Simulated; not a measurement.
# AlH4 (doublet): correlated methods under varied settings at distance Al1–H4 along a hydrogen transfer = 2.252 Å

Aim: run AlH4 (doublet) at one geometry under a spread of methods and options, and see what each costs and gives.

Method: the settings change from run to run; program: unnamed code, Gaussian basis.

7 further runs of the same task are left out: 6 that didn't finish, 1 set aside as unsound or not needed.

## Step 1: The system

The geometry derives from fragments relaxed apart (PBE0/def2-TZVP) and kept rigid, so it is no stationary point. A hydrogen atom is moved between rigid fragments.

5 atoms, charge 0, spin multiplicity 2.

Atoms are counted from 1 here; the program's logs count them from 0.

Bond lengths: Al1–H2 1.586 Å, Al1–H3 1.586 Å, H4–H5 0.745 Å. Angles: H2–Al1–H3 120.0°.

Geometry (Å):

```
Al   -0.1191    0.0000    0.0000
H    -0.9120    1.3734    0.0000
H    -0.9120   -1.3734    0.0000
H     2.1329    0.0000    0.0000
H     2.8779    0.0000    0.0000
```

## Step 2: HF/cc-pVDZ

in.yaml reads:

```yaml
crystal:
  periodic: [false, false, false]
  atoms:
    - {symbol: Al, position_ang: [-0.119053, 0.000000, 0.000000]}
    - {symbol: H, position_ang: [-0.911977, 1.373384, 0.000000]}
    - {symbol: H, position_ang: [-0.911977, -1.373384, 0.000000]}
    - {symbol: H, position_ang: [2.132947, 0.000000, 0.000000]}
    - {symbol: H, position_ang: [2.877947, 0.000000, 0.000000]}
basis:
  gaussian: {orbitals: cc-pVDZ}
magnetization: {spin_polarized: false, initial_magnetization: 1}
hamiltonian: {xc: hf}
accuracy: high
output: {orbitals: {seedname: orbitals}}
```

Launch:

```bash
$ dft run in.yaml --threads 1 --pin off --events-out ev --progress --plain --max-ram 2393MiB
```

Standard output:

```text
Functional definition: HF
  name "HF"
  cite "Fock, Z. Phys. 61, 126 (1930) doi:10.1007/BF01340294"
  parent pbe
  exchange = exact_x
  correlation = 0
760 factors; integrals over basis functions are off by at most 3.3e-9 eV
mean field evaluation 1: about -6642.5385 eV, gradient 7.8e0 eV
mean field evaluation 2: about -6642.5401 eV, gradient 7.8e0 eV
mean field evaluation 4: about -6643.1916 eV, gradient 3.6e-1 eV
mean field evaluation 8: about -6643.1944 eV, gradient 3.2e-4 eV
mean field evaluation 16: about -6642.8337 eV, gradient 1.8e0 eV
mean field evaluation 32: about -6643.1942 eV, gradient 1.0e-1 eV
mean field -6643.19440403 eV, -244.1328914290 hartree, gradient 1.4e-8 eV, S^2 0.750000; 0 other end points of the search recorded, 0 dependent functions left out
reference -6643.19440403 eV, -244.1328914290 hartree; 9, 8 occupied and 29, 30 virtual orbitals, 760 factors
Total energy: -6643.19440403 eV, -244.1328914290 hartree
```

Wall time 0.36 s (1 thread of Arm Neoverse V2, shared host).

## Step 3: CASCI(3,2)/6-31G

Edit in.yaml of step 2 so:

```diff
@@ -9,6 +9,6 @@
 basis:
-  gaussian: {orbitals: cc-pVDZ}
+  gaussian: {orbitals: 6-31G}
 magnetization: {spin_polarized: false, initial_magnetization: 1}
-hamiltonian: {xc: hf}
+correlation: {active_space: {window: {electrons: 3, orbitals: 2}, fixed_orbitals: true}}
 accuracy: high
-output: {orbitals: {seedname: orbitals}}
+scf: {lower_state_search: off}
```

The command is unchanged.

Standard output:

```text
Functional definition: HF
  name "HF"
  cite "Fock, Z. Phys. 61, 126 (1930) doi:10.1007/BF01340294"
  parent pbe
  exchange = exact_x
  correlation = 0
these checks for a lower state are left out or cut short: stability, starts, cluster_reference, orbital_swaps, neighbouring_geometries, increment
465 factors; integrals over basis functions are off by at most 3.7e-9 eV
mean field evaluation 1: about -6641.6436 eV, gradient 6.7e0 eV
mean field evaluation 2: about -6641.6449 eV, gradient 6.7e0 eV
mean field evaluation 4: about -6642.1780 eV, gradient 2.8e-1 eV
mean field evaluation 8: about -6642.1795 eV, gradient 1.2e-3 eV
mean field -6642.17952956 eV, -244.0955954805 hartree, gradient 2.6e-8 eV, S^2 0.750000; 0 other end points of the search recorded, 0 dependent functions left out
reference -6642.17952956 eV, -244.0955954805 hartree; 9, 8 occupied and 12, 13 virtual orbitals, 465 factors
state -6642.17952956 eV, -244.0955954805 hartree
Total energy: -6642.17952956 eV, -244.0955954805 hartree
Checks for a lower state left out: stability, starts, cluster_reference, orbital_swaps, neighbouring_geometries, increment
```

Run time: 0.15 s. Hardware: 1 thread of Arm Neoverse V2, shared host.

From the report: 1 determinant; active occupations 2.00, 1.00. With so small a space the active step adds no correlation: the energy is the mean field's.

## Step 4: MRCISD+Q(relaxed)(7,6)/6-31G

Edit in.yaml of step 3 so:

```diff
@@ -11,4 +11,3 @@
 magnetization: {spin_polarized: false, initial_magnetization: 1}
-correlation: {active_space: {window: {electrons: 3, orbitals: 2}, fixed_orbitals: true}}
+correlation: {method: fic_mrcisd_q_relaxed, electrons: outside_noble_gas, active_space: {window: {electrons: 7, orbitals: 6}, states: [{multiplicity: 2, weights: [1, 0.5, 0.5, 1]}]}}
 accuracy: high
-scf: {lower_state_search: off}
```

Same command.

Standard output (excerpt; [...] marks lines left out):

```text
Functional definition: HF
  name "HF"
  cite "Fock, Z. Phys. 61, 126 (1930) doi:10.1007/BF01340294"
  parent pbe
[...]
465 factors; integrals over basis functions are off by at most 3.7e-9 eV
[...]
mean field -6642.17952956 eV, -244.0955954805 hartree, gradient 2.6e-8 eV, S^2 0.750000; 2 other end points of the search recorded, 0 dependent functions left out
reference -6642.17952956 eV, -244.0955954805 hartree; 9, 8 occupied and 12, 13 virtual orbitals, 465 factors
state -6642.54560899 eV, -244.1090486513 hartree
state -6641.40186230 eV, -244.0670167355 hartree
state -6637.38327635 eV, -243.9193364260 hartree
state -6637.33998574 eV, -243.9177455254 hartree
contracted CI cycle   1: correlation 0.00000000 eV, 0.0000000000 hartree, residual 8.43e0 eV
contracted CI cycle   2: correlation -1.44162179 eV, -0.0529786237 hartree, residual 1.98e0 eV
[...]
contracted CI cycle  23: correlation -1.83933061 eV, -0.0675941531 hartree, residual 1.25e-4 eV
contracted CI cycle  24: correlation -1.83933061 eV, -0.0675941532 hartree, residual 6.29e-4 eV
contracted CI cycle  25: correlation -1.83933061 eV, -0.0675941532 hartree, residual 6.44e-4 eV
contracted CI cycle  26: correlation -1.83933061 eV, -0.0675941532 hartree, residual 2.69e-5 eV
contracted CI cycle  27: correlation -1.83933061 eV, -0.0675941532 hartree, residual 1.61e-5 eV
contracted CI cycle  28: correlation -1.83933061 eV, -0.0675941532 hartree, residual 9.00e-6 eV
contracted CI cycle  29: correlation -1.83933061 eV, -0.0675941532 hartree, residual 7.54e-6 eV
contracted CI cycle  30: correlation -1.83933061 eV, -0.0675941532 hartree, residual 8.64e-6 eV
contracted CI cycle  31: correlation -1.83933061 eV, -0.0675941532 hartree, residual 2.06e-6 eV
state -6637.33998574 eV, -243.9177455254 hartree; corrected -6639.32615838 eV, -243.9907360237 hartree
Total energy: -6641.53720636 eV, -244.0719905380 hartree
```

Wall time 2.4 s (1 thread of Arm Neoverse V2, shared host).

From the report: 150 determinants; active occupations (of the averaged states) 2.00, 1.96, 1.49, 1.09, 0.41, 0.05.

## Step 5: MRCISD+Q(relaxed)(3,2)/6-31G*

in.yaml reads:

```yaml
crystal:
  periodic: [false, false, false]
  atoms:
    - {symbol: Al, position_ang: [-0.119053, 0.000000, 0.000000]}
    - {symbol: H, position_ang: [-0.911977, 1.373384, 0.000000]}
    - {symbol: H, position_ang: [-0.911977, -1.373384, 0.000000]}
    - {symbol: H, position_ang: [2.132947, 0.000000, 0.000000]}
    - {symbol: H, position_ang: [2.877947, 0.000000, 0.000000]}
basis:
  gaussian: {orbitals: "6-31G*"}
magnetization: {spin_polarized: false, initial_magnetization: 1}
correlation: {method: fic_mrcisd_q_relaxed, electrons: all, active_space: {window: {electrons: 3, orbitals: 2}}}
scf: {lower_state_search: light}
```

The command is unchanged.

Standard output (excerpt; [...] marks lines left out):

```text
Functional definition: HF
  name "HF"
  cite "Fock, Z. Phys. 61, 126 (1930) doi:10.1007/BF01340294"
  parent pbe
[...]
293 factors; integrals over basis functions are off by at most 1.0e-3 eV
[...]
mean field -6642.71766291 eV, -244.1153715162 hartree, gradient 1.8e-6 eV, S^2 0.750000; 2 other end points of the search recorded, 0 dependent functions left out
reference -6642.71766291 eV, -244.1153715162 hartree; 9, 8 occupied and 18, 19 virtual orbitals, 293 factors
state -6642.71766291 eV, -244.1153715162 hartree
contracted CI cycle   1: correlation 0.00000000 eV, 0.0000000000 hartree, residual 1.25e1 eV
contracted CI cycle   2: correlation -2.29986145 eV, -0.0845183494 hartree, residual 2.66e0 eV
contracted CI cycle   3: correlation -2.39857206 eV, -0.0881458975 hartree, residual 7.63e-1 eV
contracted CI cycle   4: correlation -2.40930245 eV, -0.0885402318 hartree, residual 2.17e-1 eV
contracted CI cycle   5: correlation -2.41020881 eV, -0.0885735400 hartree, residual 6.60e-2 eV
contracted CI cycle   6: correlation -2.41028662 eV, -0.0885763996 hartree, residual 1.85e-2 eV
contracted CI cycle   7: correlation -2.41029343 eV, -0.0885766498 hartree, residual 6.42e-3 eV
contracted CI cycle   8: correlation -2.41029420 eV, -0.0885766779 hartree, residual 2.02e-3 eV
state -6642.71766291 eV, -244.1153715162 hartree; corrected -6645.27421753 eV, -244.2093231655 hartree
WARN: 1 active orbitals are nearly empty or full. The corrections depend on them more than the energy does, and are more stable in an active space without them
Total energy: -6645.27421753 eV, -244.2093231655 hartree
```

Run time: 0.45 s. Hardware: 1 thread of Arm Neoverse V2, shared host.

From the report: 1 determinant; active occupations 2.00, 1.00. The report marks this result as in doubt.

## Step 6: CCSD(T) on UHF/6-31++G**

in.yaml reads:

```yaml
crystal:
  periodic: [false, false, false]
  atoms:
    - {symbol: Al, position_ang: [-0.119053, 0.000000, 0.000000]}
    - {symbol: H, position_ang: [-0.911977, 1.373384, 0.000000]}
    - {symbol: H, position_ang: [-0.911977, -1.373384, 0.000000]}
    - {symbol: H, position_ang: [2.132947, 0.000000, 0.000000]}
    - {symbol: H, position_ang: [2.877947, 0.000000, 0.000000]}
basis:
  gaussian: {orbitals: "6-31++G**"}
magnetization: {spin_polarized: true, initial_magnetization: 1}
correlation: {method: ccsd_t, electrons: all}
scf: {lower_state_search: off}
```

Same command.

Standard output (excerpt; [...] marks lines left out):

```text
Functional definition: HF
  name "HF"
  cite "Fock, Z. Phys. 61, 126 (1930) doi:10.1007/BF01340294"
  parent pbe
[...]
407 factors; integrals over basis functions are off by at most 1.0e-3 eV
[...]
mean field -6642.99352052 eV, -244.1255090965 hartree, gradient 5.8e-6 eV, S^2 0.757262; 0 other end points of the search recorded, 0 dependent functions left out
reference -6642.99352052 eV, -244.1255090965 hartree; 9, 8 occupied and 38, 39 virtual orbitals, 407 factors
second order -2.48522489 eV of doubles, -0.00000000 eV of singles
cycle   1  -2.93694229 eV  change   -4.5e-1 eV  update   5.3e-2
[...]
cycle   9  -3.14547396 eV  change    1.7e-5 eV  update   1.5e-5
perturbative correction -0.04197389 eV, -0.0015425120 hartree
Total energy: -6646.18096838 eV, -244.2426456446 hartree
Checks for a lower state left out: stability, starts, cluster_reference, orbital_swaps, neighbouring_geometries, increment
```

Wall time 1.4 s (1 thread of Arm Neoverse V2, shared host).

From the report: ⟨S²⟩ of the determinant 0.757 (pure doublet: 0.75); correlation -3.1874 eV; T1 0.009; largest double amplitude 0.04.

## Step 7: CASSCF(3,4)/cc-pVDZ

Edit in.yaml of step 6 so:

```diff
@@ -9,5 +9,5 @@
 basis:
-  gaussian: {orbitals: "6-31++G**"}
-magnetization: {spin_polarized: true, initial_magnetization: 1}
-correlation: {method: ccsd_t, electrons: all}
-scf: {lower_state_search: off}
+  gaussian: {orbitals: cc-pVDZ}
+magnetization: {spin_polarized: false, initial_magnetization: 1}
+correlation: {active_space: {window: {electrons: 3, orbitals: 4}}}
+output: {forces: true}
```

Launched as before.

Standard output (excerpt; [...] marks lines left out):

```text
Functional definition: HF
  name "HF"
  cite "Fock, Z. Phys. 61, 126 (1930) doi:10.1007/BF01340294"
  parent pbe
[...]
350 factors; integrals over basis functions are off by at most 1.3e-3 eV
[...]
mean field -6643.19436943 eV, -244.1328901575 hartree, gradient 1.2e-6 eV, S^2 0.750000; 2 other end points of the search recorded, 0 dependent functions left out
reference -6643.19436943 eV, -244.1328901575 hartree; 9, 8 occupied and 29, 30 virtual orbitals, 350 factors
state -6643.86159541 eV, -244.1574102601 hartree
[...]
Total energy: -6643.86159541 eV, -244.1574102601 hartree
Atom 0 at    -0.119053     0.000000     0.000000 Å, force    -0.702710    -0.000000    -0.000000 eV/Å
Atom 1 at    -0.911977     1.373384     0.000000 Å, force    -0.188713     0.131946     0.000000 eV/Å
Atom 2 at    -0.911977    -1.373384     0.000000 Å, force    -0.188713    -0.131946     0.000000 eV/Å
Atom 3 at     2.132947     0.000000     0.000000 Å, force    -0.591843    -0.000000    -0.000000 eV/Å
Atom 4 at     2.877947     0.000000     0.000000 Å, force     1.671979    -0.000000     0.000000 eV/Å
Dipole moment:     0.154565    -0.000000     0.000000 e Å
```

It took 0.81 s on 1 thread of Arm Neoverse V2, shared host.

From the report: 24 determinants; active occupations 1.97, 1.00, 0.02, 0.01.

## Step 8: CCSDT(Q)/B on UHF/6-31G

Edit in.yaml of step 7 so:

```diff
@@ -9,5 +9,5 @@
 basis:
-  gaussian: {orbitals: cc-pVDZ}
-magnetization: {spin_polarized: false, initial_magnetization: 1}
-correlation: {active_space: {window: {electrons: 3, orbitals: 4}}}
-output: {forces: true}
+  gaussian: {orbitals: 6-31G}
+magnetization: {spin_polarized: true, initial_magnetization: 1}
+correlation: {method: ccsdt_q_b, electrons: all}
+accuracy: high
```

The command is unchanged.

Standard output (excerpt; [...] marks lines left out):

```text
Functional definition: HF
  name "HF"
  cite "Fock, Z. Phys. 61, 126 (1930) doi:10.1007/BF01340294"
  parent pbe
[...]
465 factors; integrals over basis functions are off by at most 3.7e-9 eV
[...]
mean field -6642.21552968 eV, -244.0969184603 hartree, gradient 4.1e-8 eV, S^2 0.755986; 3 other end points of the search recorded, 0 dependent functions left out
determinant -6642.21552968 eV, -244.0969184603 hartree, with singles and doubles -6644.19014193 eV, -244.1694841222 hartree
determinant -6640.93688818 eV, -244.0499292520 hartree, with singles and doubles -6643.12804141 eV, -244.1304526479 hartree
reference -6642.21552968 eV, -244.0969184603 hartree; 9, 8 occupied and 12, 13 virtual orbitals, 465 factors
second order -1.39597020 eV of doubles, -0.00000000 eV of singles
cycle   1  -1.76439441 eV  change   -3.7e-1 eV  update   5.4e-2
[...]
cycle  21  -2.00524649 eV  change   9.3e-10 eV  update  6.8e-10
perturbative correction -0.00045853 eV, -0.0000168507 hartree
Total energy: -6644.22123470 eV, -244.1706267602 hartree
```

Run time: 9.5 s. Hardware: 1 thread of Arm Neoverse V2, shared host; peak memory 0.38 GiB.

From the report: ⟨S²⟩ of the determinant 0.756 (pure doublet: 0.75); correlation -2.0057 eV; T1 0.008; largest double amplitude 0.04.

## Step 9: All runs side by side

Where basis and cores are those of an earlier FCI/6-31G run (-6644.1338 eV), and the state is the same kind, the miss against it is given. † marks a result that the program doubts.

```csv
level,correlated,functions,energy (eV),from FCI (meV),time
HF/cc-pVDZ,,38,-6643.1944,,0.36 s
"CASCI(3,2)/6-31G",,21,-6642.1795,1954.3,0.15 s
"MRCISD+Q(relaxed)(7,6)/6-31G (mean of several states)",outside noble gas,21,-6641.5372,,2.4 s
"MRCISD+Q(relaxed)(3,2)/6-31G* †",all,27,-6645.2742,,0.45 s
CCSD(T) on UHF/6-31++G**,all,47,-6646.1810,,1.4 s
"CASSCF(3,4)/cc-pVDZ",,38,-6643.8616,,0.81 s
CCSDT(Q)/B on UHF/6-31G,all,21,-6644.2212,,9.5 s
```

## Step 10: What came out

```
quantity                           value
    runs                               7
quickest        CASCI(3,2)/6-31G, 0.15 s
 slowest  CCSDT(Q)/B on UHF/6-31G, 9.5 s
```

In words: Total energies in different bases, with other cores or another treatment of relativity can't be set against each other. CCSDT(Q)/B on UHF/6-31G took 64 times as long as CASCI(3,2)/6-31G; the jobs differ in more than the method. Hartree-Fock, CASSCF and CASCI lack dynamic correlation by design.
